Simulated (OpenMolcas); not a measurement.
**HBS (hydrogen boron sulfide) at OLYP/ANO-R2 (DKH2)**

What is the vertical ionisation energy of HBS (hydrogen boron sulfide) at OLYP/ANO-R2 (DKH2)? 

The results are computed with OpenMolcas 26.06.

**What was measured.**

NIST CCCBDB quotes, for the gas: dipole moment 1.3 D.

The runs below are set against these values where they give the same quantity.

## 1. The structure to begin with

HBS: 3 atoms, total charge 0, spin state singlet. As SMILES, `B=S`. The coordinates come from a PBE0-D4/def2-TZVP relaxation.

Bond lengths: B1–S2 1.598 Å, B1–H3 1.175 Å. Angles: S2–B1–H3 180.0°.

## 2. Energy and forces at OLYP/ANO-R2 (DKH2)

File mol.xyz:

```xyz
3

B     -0.038660    -0.014560     0.134750
S      0.399170     0.147640    -1.393290
H     -0.360510    -0.133080     1.258530
```

File job.inp:

```
&GATEWAY
 COORD = mol.xyz
 BASIS = ANO-R2
 GROUP = NoSym

&SEWARD
 RELATIVISTIC = R02O02
 EXPERT

&SCF
 KSDFT = OLYP
 PRORBITALS = 1 1

&ALASKA
```

Started as:

```
export MOLCAS_MEM=1860
pymolcas job.inp > job.log
```

Standard output:

```text
--- Start Module: gateway ---
[...]
--- Stop Module: gateway /rc=_RC_ALL_IS_WELL_ ---
[...]
 ###    WARNING:  EXPERT option is ON!                                       ###
 ###############################################################################
               SEWARD will generate:
[...]
      Basis functions           86
[...]
--- Start Module: scf ---
[...]
       Convergence after  12 Iterations
[...]
::    Total KS-DFT energy                            -424.7783943727
[...]
      Total spin, S                                     0.0000000000
[...]
      Total electronic charge=   22.000000
      Total            charge=   -0.000000
[...]
      Dipole Moment (debye):
      Origin of the operator (angstrom)=    0.2722    0.1006   -0.9501
                   X= -3.3263E-01               Y= -1.2315E-01               Z=  1.1609E+00           Total=  1.2139E+00
      Quadrupole Moment (debye*angstrom):
[...]
--- Stop Module: scf /rc=_RC_ALL_IS_WELL_ ---
[...]
--- Start Module: alaska ---
[...]
 *              Molecular gradients               *
 **************************************************
  Irreducible representation: a
 ------------------------------------------------------------------------------------------
                              X                       Y                       Z
 ------------------------------------------------------------------------------------------
  B1                2.08648336559847E-03    7.39447532686510E-04   -7.30601844908563E-03
  S2               -2.74402147445674E-03   -1.00179818252877E-03    9.58734430262709E-03
  H3                6.57538108872924E-04    2.62350649843424E-04   -2.28132585357432E-03
 ------------------------------------------------------------------------------------------
--- Stop Module: alaska /rc=_RC_ALL_IS_WELL_ ---
[...]
```

Run time: 21 s. Hardware: 1 thread of Arm Neoverse V1, shared host; peak memory 0.5 GiB.

## 3. The doublet cation at the same level

mol.xyz is that of step 2.

File job.input:

```
* BHS Kohn-Sham DFT
>>> EXPORT MOLCAS_PRINT=2

&GATEWAY
 Coord=mol.xyz
 Basis=ANO-R2
 Group=NoSym

&SEWARD
 Relativistic=R02O02
 Expert

&SCF
 UHF
 Charge=1
 Spin=2
 KSDFT=OLYP
 PrOrbitals=1 1

&ALASKA
```

Started as:

```
export MOLCAS_MEM=1860
pymolcas job.input > job.log
```

Standard output:

```text
--- Start Module: gateway ---
[...]
--- Stop Module: gateway /rc=_RC_ALL_IS_WELL_ ---
[...]
 ###    WARNING:  EXPERT option is ON!                                       ###
 ###############################################################################
               SEWARD will generate:
[...]
      Basis functions           86
[...]
--- Start Module: scf ---
[...]
       Convergence after  22 Iterations
[...]
::    Total KS-DFT energy                            -424.3724501394
[...]
      Total spin, S                                     0.5019639013
[...]
      Total electronic charge=   21.000000
      Total            charge=    1.000000
[...]
      Dipole Moment (debye):
      Origin of the operator (angstrom)=    0.2722    0.1006   -0.9501
                   X= -5.7822E-01               Y= -2.1457E-01               Z=  2.0178E+00           Total=  2.1099E+00
      Center of Charge (angstrom)
[...]
--- Stop Module: scf /rc=_RC_ALL_IS_WELL_ ---
[...]
--- Start Module: alaska ---
[...]
 *              Molecular gradients               *
 **************************************************
  Irreducible representation: a
 ------------------------------------------------------------------------------------------
                              X                       Y                       Z
 ------------------------------------------------------------------------------------------
  B1                2.20144981778301E-02    8.13101594773546E-03   -7.68489398466645E-02
  S2               -2.24696718726500E-02   -8.31340884717435E-03    7.84275992549954E-02
  H3                4.55173694819677E-04    1.82392899439887E-04   -1.57865940829471E-03
 ------------------------------------------------------------------------------------------
--- Stop Module: alaska /rc=_RC_ALL_IS_WELL_ ---
[...]
```

It took 28 s on 1 thread of Arm Neoverse V1, shared host; peak memory 0.5 GiB.

## 4. Results

At OLYP/ANO-R2 (DKH2):

| quantity | value |
| --- | --- |
| singlet HBS: total energy | -424.77839 Eh |
| singlet HBS: dipole moment | 1.21 D |
| singlet HBS: HOMO energy | -7.23 eV |
| singlet HBS: LUMO energy | -1.89 eV |
| singlet HBS: HOMO–LUMO gap | 5.34 eV |
| singlet HBS: largest force on an atom | 0.515 eV/Å |
| doublet cation: total energy | -424.37245 Eh |
| doublet cation: HOMO energy (highest over α and β) | -15.27 eV |
| doublet cation: LUMO energy (lowest over α and β) | -14.82 eV |
| doublet cation: ⟨S²⟩ | 0.754 |
| doublet cation: largest force on an atom | 4.217 eV/Å |
| vertical ionisation energy (to the doublet cation) | 11.046 eV |

In words: The vertical ionisation energy comes to 11.05 eV (255 kcal/mol). The largest force (singlet HBS) is 0.52 eV/Å: the shape isn't a stationary point for this species at this level. −ε(HOMO) before ionisation, 7.23 eV, is 3.82 eV below this ionisation energy. At OLYP/ANO-R2: The measured dipole moment is 1.30 D (NIST CCCBDB); the computed value is 0.09 D (7 %) too low. Mulliken charges (doublet cation) run from +0.25 on H3 to +0.48 on S2.
